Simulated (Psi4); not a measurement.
# BLYP/cc-pVDZ run of C3H5Cl (SMILES C/C=C/Cl)

What is the vertical singlet–triplet gap of C3H5Cl at BLYP/cc-pVDZ? 

Program for the calculation: Psi4 1.11.

6 further runs of the same task are left out: 6 that didn't finish.

**The experiment to reproduce.**

NIST CCCBDB quotes, for the gas: dipole moment 1.97 D.

The runs below are set against these values where they give the same quantity.

### Step 1. The molecule

The species is C3H5Cl (9 atoms), meant as a singlet with charge 0. SMILES: `C/C=C/Cl`. The shape is that of a PBE0-D4/def2-TZVP optimisation.

Bond lengths: C1–C2 1.489 Å, C2–C3 1.323 Å, C3–Cl4 1.723 Å, C1–H5 1.094 Å, C1–H6 1.091 Å, C1–H7 1.094 Å, C2–H8 1.086 Å, C3–H9 1.083 Å. Some angles: C1–C2–C3 123.3°, C2–C3–Cl4 123.4°, C1–C2–H8 117.8°, C3–C2–H8 118.8°, C2–C1–H5 110.9°, C2–C1–H6 111.7°, C2–C1–H7 110.9°, C2–C3–H9 123.5°, Cl4–C3–H9 113.2°, H5–C1–H6 108.2°.

### Step 2. Energy and gradient at BLYP/cc-pVDZ

Contents of job.json:

```json
{
 "schema_name": "qcschema_input",
 "schema_version": 1,
 "molecule": {
  "schema_name": "qcschema_molecule",
  "schema_version": 2,
  "symbols": ["C", "C", "C", "Cl", "H", "H", "H", "H", "H"],
  "geometry": [0.32886904, 2.04415454, -0.91039446, 0.15034661, -0.74583711, -0.58806387, -0.51343859, -1.84102788, 1.55838155, -0.71975889, -5.06913364, 1.93354887, -0.9438804, 2.69592108, -2.40409068, -0.15210406, 3.04436768, 0.82794571, 2.24083724, 2.60033874, -1.46795815, 0.591352, -1.92736947, -2.20791821, -0.98224185, -0.80139505, 3.25851145],
  "molecular_charge": 0,
  "molecular_multiplicity": 1,
  "fix_symmetry": "c1"
 },
 "driver": "gradient",
 "model": {
  "method": "blyp",
  "basis": "cc-pVDZ"
 },
 "keywords": {
  "reference": "rks",
  "puream": true,
  "e_convergence": 1e-09,
  "d_convergence": 1e-08,
  "scf_type": "pk",
  "dft_radial_points": 99,
  "dft_spherical_points": 590,
  "scf_properties": ["WIBERG_LOWDIN_INDICES", "MAYER_INDICES", "QUADRUPOLE"]
 }
}
```

The run is started by

```bash
psi4 --qcschema job.json -n 1 --memory 1600MB
```

stdout:

```text
[...]
  Running in c1 symmetry.
[...]
  Nuclear repulsion =  142.331544729731547
[...]
  Multiplicity = 1
[...]
  Nalpha       = 20
  Nbeta        = 20
[...]
    Number of basis functions: 85
[...]
   @RKS iter   1:  -576.91482056445261    1.58248e-01   1.11619e-02 ADIIS/DIIS
[...]
   @RKS iter  12:  -577.43814013206372   -4.77485e-12   6.98792e-09 DIIS
[...]
    Orbital Energies [Eh]
    ---------------------
    Doubly Occupied:
       1A   -100.739387     2A     -9.966787     3A     -9.932490
       4A     -9.931503     5A     -9.169938     6A     -7.002797
       7A     -6.992085     8A     -6.991338     9A     -0.786657
      10A     -0.703182    11A     -0.604673    12A     -0.504463
      13A     -0.416940    14A     -0.397879    15A     -0.371809
      16A     -0.337697    17A     -0.321023    18A     -0.306540
      19A     -0.256677    20A     -0.206312
[...]
  @RKS Final Energy:  -577.43814013206372
   => Energetics <=
    Nuclear Repulsion Energy =            142.3315447297315472
    One-Electron Energy =               -1074.5652754305369854
    Two-Electron Energy =                 401.1168172198924253
    DFT Exchange-Correlation Energy =     -46.3212266511507735
    Empirical Dispersion Energy =           0.0000000000000000
    VV10 Nonlocal Energy =                  0.0000000000000000
    Total Energy =                       -577.4381401320637224
[...]
 Multipole Moments:
 ------------------------------------------------------------------------------------
     Multipole            Electronic (a.u.)      Nuclear  (a.u.)        Total (a.u.)
 ------------------------------------------------------------------------------------
 L = 1.  Multiply by 2.5417464519 to convert [e a0] to [Debye]
 Dipole X            :         -1.3002016            1.3744873            0.0742857
 Dipole Y            :         -9.2661544            9.9170871            0.6509326
 Dipole Z            :          3.4809032           -3.6673206           -0.1864174
 Magnitude           :                                                    0.6811631
 L = 2.  Multiply by 1.3450342976 to convert [e a0^2] to [Debye ang]
 Quadrupole XX       :        -39.2257798           15.0554810          -24.1702988
 Quadrupole XY       :        -49.3221704           49.3745372            0.0523668
[...]
  -Total Gradient:
     Atom            X                  Y                   Z
    ------   -----------------  -----------------  -----------------
       1        0.000046507666     0.000559549207    -0.000061873277
       2       -0.003787533859    -0.006790185848     0.012154210777
       3        0.002997459220    -0.002216980681    -0.010432532978
       4        0.001784084253     0.022744758957    -0.003742377308
       5        0.006479081132    -0.004413761516     0.008264755366
       6        0.002427618265    -0.006065738907    -0.008878589942
       7       -0.010149108500    -0.003909087696     0.003373700219
       8       -0.002404809636     0.005843323423     0.008775559332
       9        0.002605798144    -0.005760060562    -0.009450530100
[...]
```

Run time: 32 s. Hardware: 1 thread of Intel Xeon Platinum 8488C (Sapphire Rapids), shared host; peak memory 0.98 GiB.

### Step 3. The triplet

Contents of c3h5cl.inp:

```
memory 1.6 GB

molecule {
  0 3
  C      0.32886904     2.04415454    -0.91039446
  C      0.15034661    -0.74583711    -0.58806387
  C     -0.51343859    -1.84102788     1.55838155
  Cl    -0.71975889    -5.06913364     1.93354887
  H     -0.94388040     2.69592108    -2.40409068
  H     -0.15210406     3.04436768     0.82794571
  H      2.24083724     2.60033874    -1.46795815
  H      0.59135200    -1.92736947    -2.20791821
  H     -0.98224185    -0.80139505     3.25851145
  units au
  symmetry c1
  no_reorient
  no_com
}

set globals {
  reference            uks
  puream               true
  e_convergence        1e-09
  d_convergence        1e-08
  scf_type             pk
  dft_radial_points    99
  dft_spherical_points 590
  maxiter              100
}

energy_value, wavefunction = gradient("blyp/cc-pVDZ", return_wfn=True)
oeprop(wavefunction, "MULLIKEN_CHARGES", "DIPOLE", "MAYER_INDICES", title="BLYP")
```

The run is started by

```bash
psi4 -i c3h5cl.inp -o c3h5cl.out -n 1
```

c3h5cl.out, cut to the lines that bear on the results:

```text
[...]
  Running in c1 symmetry.
[...]
  Nuclear repulsion =  142.331544729731547
[...]
  Multiplicity = 3
[...]
  Nalpha       = 21
  Nbeta        = 19
[...]
    Number of basis functions: 85
[...]
   @UKS iter   1:  -576.26311289740318    8.09955e-01   1.44085e-02 ADIIS/DIIS
[...]
   @UKS iter  15:  -577.27957000391439   -4.54747e-13   2.58775e-09 DIIS
[...]
   @S^2 Observed:                2.004926186E+00
[...]
  @UKS Final Energy:  -577.27957000391439
   => Energetics <=
    Nuclear Repulsion Energy =            142.3315447297315472
    One-Electron Energy =               -1074.1853881581550922
    Two-Electron Energy =                 400.9315410687125905
    DFT Exchange-Correlation Energy =     -46.3572676442034393
    Empirical Dispersion Energy =           0.0000000000000000
    VV10 Nonlocal Energy =                  0.0000000000000000
    Total Energy =                       -577.2795700039143867
[...]
  -Total Gradient:
     Atom            X                  Y                   Z
    ------   -----------------  -----------------  -----------------
       1        0.002479545478     0.016439060525    -0.006789239918
       2       -0.051890889362    -0.075314565951     0.168835751748
       3        0.052857488390     0.073730957083    -0.172240122831
       4       -0.000748475228     0.006465179581     0.003164400063
       5        0.007751938747    -0.008041674747     0.011257551439
       6        0.002451924495    -0.006815300676    -0.009037338241
       7       -0.013037943304    -0.007420592346     0.005147134991
       8       -0.002510234333     0.003045501806     0.008870426983
       9        0.002645697676    -0.002096708466    -0.009206089398
[...]
 Multipole Moments:
 ------------------------------------------------------------------------------------
[...]
```

It took 47 s on 1 thread of Intel Xeon Platinum 8488C (Sapphire Rapids), shared host; peak memory 0.98 GiB.

### Step 4. Summary of results

At BLYP/cc-pVDZ:

```
                                        quantity          value
                           singlet: total energy  -577.43814 Eh
                          singlet: dipole moment         1.73 D
                            singlet: HOMO energy       -5.61 eV
                            singlet: LUMO energy       -0.48 eV
                          singlet: HOMO–LUMO gap        5.13 eV
               singlet: largest force on an atom     1.189 eV/Å
                           triplet: total energy  -577.27957 Eh
                          triplet: dipole moment         1.06 D
     triplet: HOMO energy (highest over α and β)       -1.34 eV
                                   triplet: ⟨S²⟩          2.005
               triplet: largest force on an atom    10.010 eV/Å
vertical energy of the triplet above the singlet       4.315 eV
```

At this shape the triplet lies 4.31 eV (416 kJ/mol) above the singlet. The largest force (singlet) is 1.19 eV/Å: the shape isn't a stationary point for this species at this level. At BLYP/cc-pVDZ: The measured dipole moment is 1.97 D (NIST CCCBDB); the computed value is 0.24 D (12 %) too low.
